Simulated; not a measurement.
# C₂HSi (doublet): correlated methods under varied settings at a displaced geometry (v1), part 2 of 2

Gaussian basis; the settings change from run to run.

## (7) CCSD(T) on UHF/cc-pVDZ

Contents of in.yaml:

```yaml
crystal:
  periodic: [false, false, false]
  atoms:
    - {symbol: C, position_ang: [-0.023677, -0.835773, 0.800246]}
    - {symbol: C, position_ang: [-0.024510, 0.426963, 1.040314]}
    - {symbol: Si, position_ang: [0.023454, 0.131261, -0.850466]}
    - {symbol: H, position_ang: [-0.079323, 1.213925, 1.765325]}
basis:
  gaussian: {orbitals: cc-pVDZ}
magnetization: {spin_polarized: true, initial_magnetization: 1}
correlation: {method: ccsd_t, electrons: valence, diis_vectors: 4}
scf: {lower_state_search: off}
```

Command:

```bash
dft run in.yaml --threads 1 --pin off --events-out ev --progress --plain --max-ram 2393MiB
```

The program printed:

```text
Functional definition: HF
  name "HF"
  cite "Fock, Z. Phys. 61, 126 (1930) doi:10.1007/BF01340294"
  parent pbe
  exchange = exact_x
  correlation = 0
these checks for a lower state are left out or cut short: stability, starts, cluster_reference, orbital_swaps, neighbouring_geometries, increment
494 factors; integrals over basis functions are off by at most 1.1e-3 eV
mean field evaluation 1: about -9933.1122 eV, gradient 1.7e1 eV
mean field evaluation 2: about -9933.1173 eV, gradient 1.7e1 eV
mean field evaluation 4: about -9935.1320 eV, gradient 2.2e0 eV
mean field evaluation 8: about -9935.2456 eV, gradient 1.9e-1 eV
mean field -9935.24872920 eV, -365.1136564446 hartree, gradient 2.9e-6 eV, S^2 0.794229; 0 other end points of the search recorded, 0 dependent functions left out
7 core orbitals not correlated: weight in the atoms' cores, before any rotation towards them, 1.000 or more for the frozen orbitals, at most 0.000 for the correlated occupied ones
reference -9935.24872920 eV, -365.1136564446 hartree; 7, 6 occupied and 37, 38 virtual orbitals, 494 factors
second order -8.37387938 eV of doubles, -0.00000000 eV of singles
cycle   1  -8.68986186 eV  change   -3.2e-1 eV  update   9.4e-2
cycle   2  -9.04857774 eV  change   -3.6e-1 eV  update   3.4e-2
cycle   3  -9.13131478 eV  change   -8.3e-2 eV  update   1.9e-2
cycle   4  -9.13427461 eV  change   -3.0e-3 eV  update   8.2e-3
cycle   5  -9.13709484 eV  change   -2.8e-3 eV  update   4.3e-3
cycle   6  -9.13583684 eV  change    1.3e-3 eV  update   2.2e-3
cycle   7  -9.13803728 eV  change   -2.2e-3 eV  update   1.2e-3
cycle   8  -9.13790100 eV  change    1.4e-4 eV  update   5.7e-4
cycle   9  -9.13836254 eV  change   -4.6e-4 eV  update   2.8e-4
cycle  10  -9.13823529 eV  change    1.3e-4 eV  update   1.5e-4
cycle  11  -9.13814806 eV  change    8.7e-5 eV  update   8.0e-5
cycle  12  -9.13816811 eV  change   -2.0e-5 eV  update   4.1e-5
cycle  13  -9.13815328 eV  change    1.5e-5 eV  update   2.1e-5
cycle  14  -9.13816919 eV  change   -1.6e-5 eV  update   9.7e-6
perturbative correction -0.46524767 eV, -0.0170975364 hartree
Total energy: -9944.85214605 eV, -365.4665755046 hartree
Checks for a lower state left out: stability, starts, cluster_reference, orbital_swaps, neighbouring_geometries, increment
```

It took 1.7 s on 1 thread of Arm Neoverse V1, shared host.

From the report: ⟨S²⟩ of the determinant 0.794 (pure doublet: 0.75); correlation -9.6034 eV; T1 0.025; largest double amplitude 0.08.

## (8) MRCISD+Q(relaxed)(17,9)/STO-3G

Contents of in.yaml:

```yaml
crystal:
  periodic: [false, false, false]
  atoms:
    - {symbol: C, position_ang: [-0.023677, -0.835773, 0.800246]}
    - {symbol: C, position_ang: [-0.024510, 0.426963, 1.040314]}
    - {symbol: Si, position_ang: [0.023454, 0.131261, -0.850466]}
    - {symbol: H, position_ang: [-0.079323, 1.213925, 1.765325]}
basis:
  gaussian: {orbitals: STO-3G}
magnetization: {spin_polarized: false, initial_magnetization: 1}
correlation: {method: fic_mrcisd_q_relaxed, electrons: all, active_space: {window: {electrons: 17, orbitals: 9}, states: [{multiplicity: 2, weights: [1, 1]}]}}
```

Launched as before.

The program printed:

```text
Functional definition: HF
  name "HF"
  cite "Fock, Z. Phys. 61, 126 (1930) doi:10.1007/BF01340294"
  parent pbe
  exchange = exact_x
  correlation = 0
357 factors; integrals over basis functions are off by at most 2.5e-8 eV
mean field evaluation 1: about -9816.3651 eV, gradient 1.6e1 eV
mean field evaluation 2: about -9816.4003 eV, gradient 1.6e1 eV
mean field evaluation 4: about -9817.6894 eV, gradient 1.6e0 eV
mean field evaluation 8: about -9817.7619 eV, gradient 1.3e-1 eV
mean field evaluation 16: about -9816.1439 eV, gradient 2.2e0 eV
mean field -9817.76215940 eV, -360.7961046399 hartree, gradient 2.3e-6 eV, S^2 0.750000; 1 other end points of the search recorded, 0 dependent functions left out
reference -9817.76215940 eV, -360.7961046399 hartree; 14, 13 occupied and 6, 7 virtual orbitals, 357 factors
state -9817.69566737 eV, -360.7936611028 hartree
state -9813.83619532 eV, -360.6518281208 hartree
contracted CI cycle   1: correlation 0.00000000 eV, 0.0000000000 hartree, residual 1.60e1 eV
contracted CI cycle   2: correlation -4.30932278 eV, -0.1583646912 hartree, residual 4.00e0 eV
contracted CI cycle   3: correlation -4.70249498 eV, -0.1728135029 hartree, residual 1.43e0 eV
contracted CI cycle   4: correlation -4.75542578 eV, -0.1747586739 hartree, residual 5.16e-1 eV
contracted CI cycle   5: correlation -4.76202377 eV, -0.1750011459 hartree, residual 1.97e-1 eV
contracted CI cycle   6: correlation -4.76302121 eV, -0.1750378008 hartree, residual 7.65e-2 eV
contracted CI cycle   7: correlation -4.76316572 eV, -0.1750431116 hartree, residual 2.58e-2 eV
contracted CI cycle   8: correlation -4.76318091 eV, -0.1750436697 hartree, residual 8.41e-3 eV
contracted CI cycle   9: correlation -4.76318271 eV, -0.1750437360 hartree, residual 3.07e-3 eV
contracted CI cycle  10: correlation -4.76318296 eV, -0.1750437451 hartree, residual 1.23e-3 eV
state -9817.69566737 eV, -360.7936611028 hartree; corrected -9823.01747965 eV, -360.9892340967 hartree
contracted CI cycle   1: correlation -0.00000000 eV, -0.0000000000 hartree, residual 1.59e1 eV
contracted CI cycle   2: correlation -4.43396175 eV, -0.1629450889 hartree, residual 4.19e0 eV
contracted CI cycle   3: correlation -4.96796061 eV, -0.1825691849 hartree, residual 3.87e0 eV
contracted CI cycle   4: correlation -5.37194422 eV, -0.1974153087 hartree, residual 1.82e0 eV
contracted CI cycle   5: correlation -2.25070457 eV, -0.0827118673 hartree, residual 9.14e0 eV
contracted CI cycle   6: correlation -3.39791783 eV, -0.1248711772 hartree, residual 7.12e0 eV
contracted CI cycle   7: correlation -3.39476103 eV, -0.1247551670 hartree, residual 7.15e0 eV
contracted CI cycle   8: correlation -3.39709492 eV, -0.1248409358 hartree, residual 7.16e0 eV
contracted CI cycle   9: correlation -3.39454197 eV, -0.1247471163 hartree, residual 7.20e0 eV
contracted CI cycle  10: correlation -3.39638744 eV, -0.1248149362 hartree, residual 7.20e0 eV
contracted CI cycle  11: correlation -5.44714666 eV, -0.2001789475 hartree, residual 1.88e0 eV
contracted CI cycle  12: correlation -4.22417115 eV, -0.1552354266 hartree, residual 4.80e0 eV
contracted CI cycle  13: correlation -4.57736503 eV, -0.1682150622 hartree, residual 2.68e0 eV
contracted CI cycle  14: correlation -4.77099901 eV, -0.1753309798 hartree, residual 1.11e0 eV
contracted CI cycle  15: correlation -4.83164585 eV, -0.1775597100 hartree, residual 1.14e0 eV
contracted CI cycle  16: correlation -4.69079769 eV, -0.1723836356 hartree, residual 2.15e0 eV
contracted CI cycle  17: correlation -4.76442520 eV, -0.1750893968 hartree, residual 8.13e-1 eV
contracted CI cycle  18: correlation -4.78096763 eV, -0.1756973197 hartree, residual 2.83e-1 eV
contracted CI cycle  19: correlation -4.78483023 eV, -0.1758392677 hartree, residual 1.98e-1 eV
contracted CI cycle  20: correlation -4.78966580 eV, -0.1760169715 hartree, residual 4.13e-1 eV
contracted CI cycle  21: correlation -4.78186396 eV, -0.1757302592 hartree, residual 3.13e-1 eV
contracted CI cycle  22: correlation -4.78346346 eV, -0.1757890398 hartree, residual 9.48e-2 eV
contracted CI cycle  23: correlation -4.78381198 eV, -0.1758018478 hartree, residual 5.51e-2 eV
contracted CI cycle  24: correlation -4.78390859 eV, -0.1758053982 hartree, residual 2.74e-2 eV
contracted CI cycle  25: correlation -4.78407403 eV, -0.1758114780 hartree, residual 1.23e-1 eV
contracted CI cycle  26: correlation -4.78381190 eV, -0.1758018448 hartree, residual 4.39e-2 eV
contracted CI cycle  27: correlation -4.78386681 eV, -0.1758038625 hartree, residual 1.86e-2 eV
contracted CI cycle  28: correlation -4.78387729 eV, -0.1758042478 hartree, residual 7.12e-3 eV
contracted CI cycle  29: correlation -4.78387996 eV, -0.1758043459 hartree, residual 7.66e-3 eV
contracted CI cycle  30: correlation -4.78388366 eV, -0.1758044819 hartree, residual 9.81e-3 eV
contracted CI cycle  31: correlation -4.78387653 eV, -0.1758042198 hartree, residual 1.00e-2 eV
contracted CI cycle  32: correlation -4.78387857 eV, -0.1758042949 hartree, residual 3.05e-3 eV
contracted CI cycle  33: correlation -4.78387890 eV, -0.1758043069 hartree, residual 1.81e-3 eV
contracted CI cycle  34: correlation -4.78387898 eV, -0.1758043100 hartree, residual 8.46e-4 eV
contracted CI cycle  35: correlation -4.78387911 eV, -0.1758043147 hartree, residual 2.61e-3 eV
contracted CI cycle  36: correlation -4.78387890 eV, -0.1758043069 hartree, residual 1.44e-3 eV
contracted CI cycle  37: correlation -4.78387895 eV, -0.1758043088 hartree, residual 5.75e-4 eV
contracted CI cycle  38: correlation -4.78387896 eV, -0.1758043091 hartree, residual 2.39e-4 eV
state -9813.83619532 eV, -360.6518281208 hartree; corrected -9819.13226435 eV, -360.8464550680 hartree
WARN: 7 active orbitals are nearly empty or full. The corrections depend on them more than the energy does, and are more stable in an active space without them
Total energy: -9821.07487200 eV, -360.9178445824 hartree
```

Wall time 12 s (1 thread of Arm Neoverse V1, shared host); peak memory 0.43 GiB.

From the report: 9 determinants; active occupations (of the averaged states) 2.00, 2.00, 2.00, 2.00, 2.00, 2.00, 2.00, 1.50, 1.50. The report marks this result as in doubt.

## (9) CASCI(1,5)/STO-3G

Edit in.yaml of step 8 so:

```diff
@@ -10,2 +10,3 @@
 magnetization: {spin_polarized: false, initial_magnetization: 1}
-correlation: {method: fic_mrcisd_q_relaxed, electrons: all, active_space: {window: {electrons: 17, orbitals: 9}, states: [{multiplicity: 2, weights: [1, 1]}]}}
+correlation: {active_space: {window: {electrons: 1, orbitals: 5}, fixed_orbitals: true}}
+scf: {lower_state_search: light}
```

Same command.

The program printed:

```text
Functional definition: HF
  name "HF"
  cite "Fock, Z. Phys. 61, 126 (1930) doi:10.1007/BF01340294"
  parent pbe
  exchange = exact_x
  correlation = 0
244 factors; integrals over basis functions are off by at most 3.3e-5 eV
mean field evaluation 1: about -9816.3634 eV, gradient 1.6e1 eV
mean field evaluation 2: about -9816.4001 eV, gradient 1.6e1 eV
mean field evaluation 4: about -9817.6892 eV, gradient 1.6e0 eV
mean field evaluation 8: about -9817.7617 eV, gradient 1.3e-1 eV
mean field evaluation 16: about -9816.1432 eV, gradient 2.2e0 eV
mean field -9817.76202729 eV, -360.7960997848 hartree, gradient 2.3e-6 eV, S^2 0.750000; 1 other end points of the search recorded, 0 dependent functions left out
reference -9817.76202729 eV, -360.7960997848 hartree; 14, 13 occupied and 6, 7 virtual orbitals, 244 factors
state -9817.76202729 eV, -360.7960997848 hartree
Total energy: -9817.76202729 eV, -360.7960997848 hartree
```

It took 0.12 s on 1 thread of Arm Neoverse V1, shared host.

From the report: 5 determinants; active occupations 1.00, 0.00, 0.00, 0.00, 0.00. With so small a space the active step adds no correlation: the energy is the mean field's.

## (10) CISD/6-31G*

Edit in.yaml of step 9 so:

```diff
@@ -8,5 +8,5 @@
 basis:
-  gaussian: {orbitals: STO-3G}
+  gaussian: {orbitals: "6-31G*", point_charges: [{charge: -0.50, position_ang: [4.153, 0.974, -0.384]}]}
 magnetization: {spin_polarized: false, initial_magnetization: 1}
-correlation: {active_space: {window: {electrons: 1, orbitals: 5}, fixed_orbitals: true}}
-scf: {lower_state_search: light}
+correlation: {active_space: {ras: {orbitals: [6, 1, 37], electrons: 13, max_holes: 2, max_particles: 2}, fixed_orbitals: true}}
+output: {forces: true}
```

Same command.

The program printed:

```text
Functional definition: HF
  name "HF"
  cite "Fock, Z. Phys. 61, 126 (1930) doi:10.1007/BF01340294"
  parent pbe
  exchange = exact_x
  correlation = 0
483 factors; integrals over basis functions are off by at most 1.2e-3 eV
mean field evaluation 1: about -9932.7483 eV, gradient 2.2e1 eV
mean field evaluation 2: about -9932.7915 eV, gradient 2.2e1 eV
mean field evaluation 4: about -9934.4195 eV, gradient 3.2e0 eV
mean field evaluation 8: about -9934.4847 eV, gradient 3.1e-1 eV
mean field evaluation 16: about -9934.4911 eV, gradient 1.9e-6 eV
mean field -9934.49106298 eV, -365.0858127244 hartree, gradient 1.9e-6 eV, S^2 0.750000; 2 other end points of the search recorded, 0 dependent functions left out
reference -9934.49106298 eV, -365.0858127244 hartree; 14, 13 occupied and 37, 38 virtual orbitals, 483 factors
state -9942.69247251 eV, -365.3872089656 hartree
the calculation of the forces begins
Total energy: -9942.69247251 eV, -365.3872089656 hartree
Atom 0 at    -0.023677    -0.835773     0.800246 Å, force     0.041431    -0.888527    -0.879513 eV/Å
Atom 1 at    -0.024510     0.426963     1.040314 Å, force    -0.181966     0.897892    -0.223407 eV/Å
Atom 2 at     0.023454     0.131261    -0.850466 Å, force     0.091175    -0.274930     0.976605 eV/Å
Atom 3 at    -0.079323     1.213925     1.765325 Å, force     0.113236     0.264767     0.137762 eV/Å
Dipole moment:     0.095444     0.395035    -0.016244 e Å
```

Run time: 9.5 s. Hardware: 1 thread of Arm Neoverse V1, shared host; peak memory 0.26 GiB.

From the report: 128,582 determinants.

## (11) All runs side by side

Where basis and cores are those of an earlier UCCSDT(Q)/cc-pVDZ run (-9944.9216 eV), and the records show the same count of frozen orbitals and kind of state, the miss against it is given; a blank cell means that this couldn't be shown. † marks a result that the program doubts.

```csv
level,correlated,functions,energy (eV),from UCCSDT(Q) (meV),time
CCSD(T) on ROHF/def2-SVP (beside a point charge),outside noble gas,51,-9940.4472,,3.6 s
CCSDT(Q)/B on UHF/STO-3G,valence,20,-9823.0702,,14 s
CCSD on ROHF/def2-SVP (beside a point charge),valence,51,-9939.9068,,3.5 s
"MRCISD+Q(relaxed)(1,4)/6-31G (excited root 1 of an average) †",valence,33,-9937.5581,,1.9 s
CCSD on UHF/cc-pVDZ (relativity set),outside noble gas,51,-9959.9318,,4.4 s
CCSD(T) on UHF/cc-pVDZ,valence,51,-9944.8521,69.4,1.7 s
"MRCISD+Q(relaxed)(17,9)/STO-3G (mean of several states) †",all,20,-9821.0749,,12 s
"CASCI(1,5)/STO-3G",,20,-9817.7620,,0.12 s
CISD/6-31G* (beside a point charge),outside noble gas,51,-9942.6925,,9.5 s
```

## (12) Summary of results

The summary covers parts 1 to 2.

```
quantity                           value
    runs                               9
quickest       CASCI(1,5)/STO-3G, 0.12 s
 slowest  CCSDT(Q)/B on UHF/STO-3G, 14 s
```

**Reading.** Total energies in different bases, with other cores or another treatment of relativity can't be set against each other. CCSDT(Q)/B on UHF/STO-3G took 117 times as long as CASCI(1,5)/STO-3G; the jobs differ in more than the method.
